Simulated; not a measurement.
# H₃S+ (triplet): one geometry, many settings at scale of all distances = 1.107

Aim: run H₃S+ (triplet) at one geometry under a spread of methods and options, and see what each costs and gives.

Computed with an electronic-structure code, Gaussian basis. Level: the settings change from run to run.

14 further runs of the same task are left out: 2 for a known fault of the program, 9 that didn't finish, 3 set aside as unsound or not needed. Runs told in other sessions of the task aren't counted.

## 1. What is computed

The geometry derives from a PBE0/def2-TZVP stationary point (not a proven minimum). All distances are scaled together.

4 atoms, charge 1, spin multiplicity 3.

Atoms are counted from 1 here; the program's logs count them from 0.

Bond lengths: S1–H2 1.503 Å.

As a file:

```xyz
4

S     0.0000   -0.0433    0.0000
H     0.0000    1.4594    0.0000
H     0.0000   -0.0412    1.6828
H     0.0000   -0.0412   -1.6828
```

## 2. MRCISD+Q(8,5)/6-31G

in.yaml reads:

```yaml
crystal:
  periodic: [false, false, false]
  atoms:
    - {symbol: S, position_ang: [0.000000, -0.043288, 0.000000]}
    - {symbol: H, position_ang: [0.000000, 1.459442, 0.000000]}
    - {symbol: H, position_ang: [0.000000, -0.041173, 1.682781]}
    - {symbol: H, position_ang: [0.000000, -0.041173, -1.682781]}
basis:
  gaussian: {orbitals: 6-31G}
total_charge: 1
magnetization: {spin_polarized: false, initial_magnetization: 2}
correlation: {method: fic_mrcisd_q, electrons: outside_noble_gas, active_space: {window: {electrons: 8, orbitals: 5}}}
```

Run with:

```bash
$ dft run in.yaml --threads 1 --pin off --events-out ev --progress --plain --max-ram 2393MiB
```

The program printed:

```text
Functional definition: HF
  name "HF"
  cite "Fock, Z. Phys. 61, 126 (1930) doi:10.1007/BF01340294"
  parent pbe
  exchange = exact_x
  correlation = 0
236 factors; integrals over basis functions are off by at most 3.5e-4 eV
mean field evaluation 1: about -10848.9720 eV, gradient 7.8e0 eV
mean field evaluation 2: about -10848.9771 eV, gradient 7.8e0 eV
mean field evaluation 4: about -10849.2785 eV, gradient 4.4e-1 eV
mean field evaluation 8: about -10849.2792 eV, gradient 5.3e-7 eV
mean field evaluation 16: about -10849.2769 eV, gradient 8.3e-2 eV
mean field -10849.27922424 eV, -398.7036575851 hartree, gradient 2.9e-6 eV, S^2 2.000000; 2 other end points of the search recorded, 0 dependent functions left out
reference -10849.27922424 eV, -398.7036575851 hartree; 10, 8 occupied and 9, 11 virtual orbitals, 236 factors
state -10849.27922424 eV, -398.7036575851 hartree
contracted CI cycle   1: correlation 0.00000000 eV, 0.0000000000 hartree, residual 9.69e0 eV
contracted CI cycle   2: correlation -2.25589077 eV, -0.0829024568 hartree, residual 2.56e0 eV
contracted CI cycle   3: correlation -2.44593240 eV, -0.0898863578 hartree, residual 8.29e-1 eV
contracted CI cycle   4: correlation -2.46256895 eV, -0.0904977397 hartree, residual 1.92e-1 eV
contracted CI cycle   5: correlation -2.46338348 eV, -0.0905276732 hartree, residual 4.58e-2 eV
contracted CI cycle   6: correlation -2.46343358 eV, -0.0905295144 hartree, residual 1.31e-2 eV
contracted CI cycle   7: correlation -2.46343866 eV, -0.0905297011 hartree, residual 4.89e-3 eV
contracted CI cycle   8: correlation -2.46343935 eV, -0.0905297264 hartree, residual 1.32e-3 eV
state -10849.27922424 eV, -398.7036575851 hartree; corrected -10851.95784884 eV, -398.8020952238 hartree
Total energy: -10851.95784884 eV, -398.8020952238 hartree
```

Run time: 0.39 s. Hardware: 1 thread of AMD EPYC 7B13, shared host.

From the report: 6 determinants; active occupations 2.00, 2.00, 2.00, 1.00, 1.00.

## 3. CASCI(2,6)/6-31G

Edit in.yaml of step 2 so:

```diff
@@ -11,2 +11,6 @@
 magnetization: {spin_polarized: false, initial_magnetization: 2}
-correlation: {method: fic_mrcisd_q, electrons: outside_noble_gas, active_space: {window: {electrons: 8, orbitals: 5}}}
+hamiltonian: {pseudopotentials: {relativity: none}}
+correlation: {active_space: {window: {electrons: 2, orbitals: 6}, fixed_orbitals: true, states: [{multiplicity: 3, weights: [0.5, 0.5, 1]}], root: 0}}
+accuracy: high
+scf: {lower_state_search: full}
+output: {forces: true}
```

Launched as before.

The program printed:

```text
Functional definition: HF
  name "HF"
  cite "Fock, Z. Phys. 61, 126 (1930) doi:10.1007/BF01340294"
  parent pbe
  exchange = exact_x
  correlation = 0
401 factors; integrals over basis functions are off by at most 3.8e-9 eV
mean field evaluation 1: about -10848.9713 eV, gradient 7.8e0 eV
mean field evaluation 2: about -10848.9775 eV, gradient 7.8e0 eV
mean field evaluation 4: about -10849.2788 eV, gradient 4.4e-1 eV
mean field evaluation 8: about -10849.2794 eV, gradient 7.3e-7 eV
mean field evaluation 16: about -10849.2323 eV, gradient 6.5e-1 eV
mean field evaluation 32: about -10849.1785 eV, gradient 3.2e0 eV
mean field evaluation 64: about -10828.7731 eV, gradient 2.9e1 eV
mean field -10849.27943630 eV, -398.7036653783 hartree, gradient 1.5e-8 eV, S^2 2.000000; 6 other end points of the search recorded, 0 dependent functions left out
reference -10849.27943630 eV, -398.7036653783 hartree; 10, 8 occupied and 9, 11 virtual orbitals, 401 factors
state -10849.28165017 eV, -398.7037467364 hartree
state -10843.70323461 eV, -398.4987437457 hartree
state -10843.09852757 eV, -398.4765211719 hartree
the calculation of the forces begins
Total energy: -10849.28165017 eV, -398.7037467364 hartree
Atom 0 at     0.000000    -0.043288     0.000000 Å, force     0.000000     2.726115     0.000000 eV/Å
Atom 1 at     0.000000     1.459442     0.000000 Å, force    -0.000000    -2.343961    -0.000000 eV/Å
Atom 2 at     0.000000    -0.041173     1.682781 Å, force    -0.000000    -0.191077    -0.556237 eV/Å
Atom 3 at     0.000000    -0.041173    -1.682781 Å, force     0.000000    -0.191077     0.556237 eV/Å
Dipole moment:     0.000000     0.367532    -0.000000 e Å
```

Run time: 0.36 s. Hardware: 1 thread of AMD EPYC 7B13, shared host.

From the report: 12 determinants; active occupations (of the averaged states) 1.00, 0.50, 0.25, 0.25, 0.00, 0.00.

## 4. MP2 on UHF/6-31G

in.yaml reads:

```yaml
crystal:
  periodic: [false, false, false]
  atoms:
    - {symbol: S, position_ang: [0.000000, -0.043288, 0.000000]}
    - {symbol: H, position_ang: [0.000000, 1.459442, 0.000000]}
    - {symbol: H, position_ang: [0.000000, -0.041173, 1.682781]}
    - {symbol: H, position_ang: [0.000000, -0.041173, -1.682781]}
basis:
  gaussian: {orbitals: 6-31G}
total_charge: 1
magnetization: {spin_polarized: true, initial_magnetization: 2}
correlation: {method: mp2, electrons: all}
```

The command is unchanged.

The program printed:

```text
Functional definition: HF
  name "HF"
  cite "Fock, Z. Phys. 61, 126 (1930) doi:10.1007/BF01340294"
  parent pbe
  exchange = exact_x
  correlation = 0
236 factors; integrals over basis functions are off by at most 3.5e-4 eV
mean field evaluation 1: about -10848.9575 eV, gradient 7.1e0 eV
mean field evaluation 2: about -10848.9635 eV, gradient 7.0e0 eV
mean field evaluation 4: about -10849.6581 eV, gradient 1.6e0 eV
mean field evaluation 8: about -10849.7251 eV, gradient 6.2e-3 eV
mean field -10849.72511462 eV, -398.7200437543 hartree, gradient 1.7e-6 eV, S^2 2.091889; 0 other end points of the search recorded, 0 dependent functions left out
reference -10849.72511462 eV, -398.7200437543 hartree; 10, 8 occupied and 9, 11 virtual orbitals, 236 factors
second order -1.49484323 eV of doubles, -0.00000000 eV of singles
Total energy: -10851.21995785 eV, -398.7749782299 hartree
```

Run time: 0.12 s. Hardware: 1 thread of AMD EPYC 7B13, shared host.

From the report: ⟨S²⟩ of the determinant 2.092 (pure triplet: 2.00).

## 5. NEVPT2(2,8)/def2-mTZVP

Edit in.yaml of step 4 so:

```diff
@@ -8,5 +8,6 @@
 basis:
-  gaussian: {orbitals: 6-31G}
+  gaussian: {orbitals: def2-mTZVP, point_charges: [{charge: -0.50, position_ang: [3.331, -0.237, -0.575]}]}
 total_charge: 1
-magnetization: {spin_polarized: true, initial_magnetization: 2}
-correlation: {method: mp2, electrons: all}
+magnetization: {spin_polarized: false, initial_magnetization: 2}
+correlation: {method: sc_nevpt2, electrons: outside_noble_gas, active_space: {window: {electrons: 2, orbitals: 8}}}
+output: {forces: true}
```

Launched as before.

The program printed:

```text
Functional definition: HF
  name "HF"
  cite "Fock, Z. Phys. 61, 126 (1930) doi:10.1007/BF01340294"
  parent pbe
  exchange = exact_x
  correlation = 0
303 factors; integrals over basis functions are off by at most 8.4e-4 eV
mean field evaluation 1: about -10852.9026 eV, gradient 9.1e0 eV
mean field evaluation 2: about -10852.9048 eV, gradient 9.1e0 eV
mean field evaluation 4: about -10853.3676 eV, gradient 8.1e-1 eV
mean field evaluation 8: about -10853.3722 eV, gradient 1.6e-2 eV
mean field evaluation 16: about -10853.3554 eV, gradient 2.5e-1 eV
mean field -10853.37223306 eV, -398.8540728851 hartree, gradient 1.6e-6 eV, S^2 2.000000; 2 other end points of the search recorded, 0 dependent functions left out
reference -10853.37223306 eV, -398.8540728851 hartree; 10, 8 occupied and 21, 23 virtual orbitals, 303 factors
state -10853.42692008 eV, -398.8560825960 hartree
state -10853.42692008 eV, -398.8560825960 hartree; corrected -10856.88419396 eV, -398.9831350676 hartree
WARN: 2 active orbitals are nearly empty or full. The corrections depend on them more than the energy does, and are more stable in an active space without them
the calculation of the forces begins
Total energy: -10856.88419396 eV, -398.9831350676 hartree
Atom 0 at     0.000000    -0.043288     0.000000 Å, force     0.369525     2.692480     1.039375 eV/Å
Atom 1 at     0.000000     1.459442     0.000000 Å, force     0.103013    -2.800096    -0.032016 eV/Å
Atom 2 at     0.000000    -0.041173     1.682781 Å, force     0.039602     0.007464    -1.725723 eV/Å
Atom 3 at     0.000000    -0.041173    -1.682781 Å, force     0.054022     0.020696     0.627917 eV/Å
Dipole moment:     0.049273     0.278858     0.014076 e Å
```

Run time: 2 s. Hardware: 1 thread of AMD EPYC 7B13, shared host.

From the report: 64 determinants; active occupations 1.00, 1.00, 0.00, 0.00, 0.00, 0.00, 0.00, 0.00. The report marks this result as in doubt.

## 6. CCSDT(Q)/B on UHF/6-31G*

in.yaml reads:

```yaml
crystal:
  periodic: [false, false, false]
  atoms:
    - {symbol: S, position_ang: [0.000000, -0.043288, 0.000000]}
    - {symbol: H, position_ang: [0.000000, 1.459442, 0.000000]}
    - {symbol: H, position_ang: [0.000000, -0.041173, 1.682781]}
    - {symbol: H, position_ang: [0.000000, -0.041173, -1.682781]}
basis:
  gaussian: {orbitals: "6-31G*"}
total_charge: 1
magnetization: {spin_polarized: true, initial_magnetization: 2}
correlation: {method: ccsdt_q_b, electrons: outside_noble_gas}
accuracy: high
```

Launched as before.

The program printed:

```text
Functional definition: HF
  name "HF"
  cite "Fock, Z. Phys. 61, 126 (1930) doi:10.1007/BF01340294"
  parent pbe
  exchange = exact_x
  correlation = 0
444 factors; integrals over basis functions are off by at most 3.1e-9 eV
mean field evaluation 1: about -10850.0479 eV, gradient 8.4e0 eV
mean field evaluation 2: about -10850.0532 eV, gradient 8.4e0 eV
mean field evaluation 4: about -10850.8915 eV, gradient 1.9e0 eV
mean field evaluation 8: about -10850.9719 eV, gradient 7.8e-4 eV
mean field evaluation 16: about -10850.8872 eV, gradient 1.9e0 eV
mean field -10850.97188395 eV, -398.7658616822 hartree, gradient 3.3e-8 eV, S^2 2.100672; 0 other end points of the search recorded, 0 dependent functions left out
5 core orbitals not correlated: weight in the atoms' cores, before any rotation towards them, 1.000 or more for the frozen orbitals, at most 0.000 for the correlated occupied ones
reference -10850.97188395 eV, -398.7658616822 hartree; 5, 3 occupied and 15, 17 virtual orbitals, 444 factors
second order -2.84924828 eV of doubles, -0.00000000 eV of singles
cycle   1  -3.37877120 eV  change   -5.3e-1 eV  update   7.0e-2
cycle   2  -3.79043519 eV  change   -4.1e-1 eV  update   4.0e-2
cycle   3  -3.87132433 eV  change   -8.1e-2 eV  update   1.7e-2
cycle   4  -3.88464159 eV  change   -1.3e-2 eV  update   7.3e-3
cycle   5  -3.88689355 eV  change   -2.3e-3 eV  update   2.1e-3
cycle   6  -3.88684135 eV  change    5.2e-5 eV  update   6.8e-4
cycle   7  -3.88735984 eV  change   -5.2e-4 eV  update   3.2e-4
cycle   8  -3.88729561 eV  change    6.4e-5 eV  update   1.5e-4
cycle   9  -3.88722500 eV  change    7.1e-5 eV  update   6.5e-5
cycle  10  -3.88730267 eV  change   -7.8e-5 eV  update   2.5e-5
cycle  11  -3.88729363 eV  change    9.0e-6 eV  update   8.1e-6
cycle  12  -3.88728766 eV  change    6.0e-6 eV  update   3.7e-6
cycle  13  -3.88728133 eV  change    6.3e-6 eV  update   1.6e-6
cycle  14  -3.88728185 eV  change   -5.2e-7 eV  update   7.5e-7
cycle  15  -3.88728314 eV  change   -1.3e-6 eV  update   3.5e-7
cycle  16  -3.88728371 eV  change   -5.7e-7 eV  update   1.6e-7
cycle  17  -3.88728364 eV  change    6.4e-8 eV  update   6.5e-8
cycle  18  -3.88728372 eV  change   -7.9e-8 eV  update   3.5e-8
cycle  19  -3.88728369 eV  change    2.9e-8 eV  update   2.6e-8
cycle  20  -3.88728367 eV  change    2.7e-8 eV  update   2.3e-8
cycle  21  -3.88728365 eV  change    1.3e-8 eV  update   1.2e-8
cycle  22  -3.88728364 eV  change    1.2e-8 eV  update   5.7e-9
cycle  23  -3.88728364 eV  change    3.5e-9 eV  update   2.3e-9
cycle  24  -3.88728364 eV  change   5.5e-10 eV  update   1.1e-9
cycle  25  -3.88728364 eV  change  -5.5e-10 eV  update  5.1e-10
perturbative correction -0.00414331 eV, -0.0001522640 hartree
Total energy: -10854.86331090 eV, -398.9088689850 hartree
```

Run time: 4.2 s. Hardware: 1 thread of AMD EPYC 7B13, shared host.

From the report: ⟨S²⟩ of the determinant 2.101 (pure triplet: 2.00); correlation -3.8914 eV; T1 0.026; largest double amplitude 0.16.

## 7. The runs in one table

Where basis and cores are those of an earlier FCI/6-31G run (-10851.8942 eV), and the records show the same count of frozen orbitals and kind of state, the miss against it is given; a blank cell means that this couldn't be shown. † marks a result that the program doubts.

| level | correlated | functions | energy (eV) | from FCI (meV) | time |
| --- | --- | --- | --- | --- | --- |
| MRCISD+Q(8,5)/6-31G | outside noble gas | 19 | -10851.9578 | -63.7 | 0.39 s |
| CASCI(2,6)/6-31G (lowest root of an average) |  | 19 | -10849.2817 |  | 0.36 s |
| MP2 on UHF/6-31G | all | 19 | -10851.2200 |  | 0.12 s |
| NEVPT2(2,8)/def2-mTZVP (beside a point charge) † | outside noble gas | 31 | -10856.8842 |  | 2 s |
| CCSDT(Q)/B on UHF/6-31G* | outside noble gas | 25 | -10854.8633 |  | 4.2 s |

## 8. Results

| quantity | value |
| --- | --- |
| runs | 5 |
| quickest | MP2 on UHF/6-31G, 0.12 s |
| slowest | CCSDT(Q)/B on UHF/6-31G*, 4.2 s |

**Reading.** Total energies in different bases, with other cores or another treatment of relativity can't be set against each other. CCSDT(Q)/B on UHF/6-31G* took 35 times as long as MP2 on UHF/6-31G; the jobs differ in more than the method.
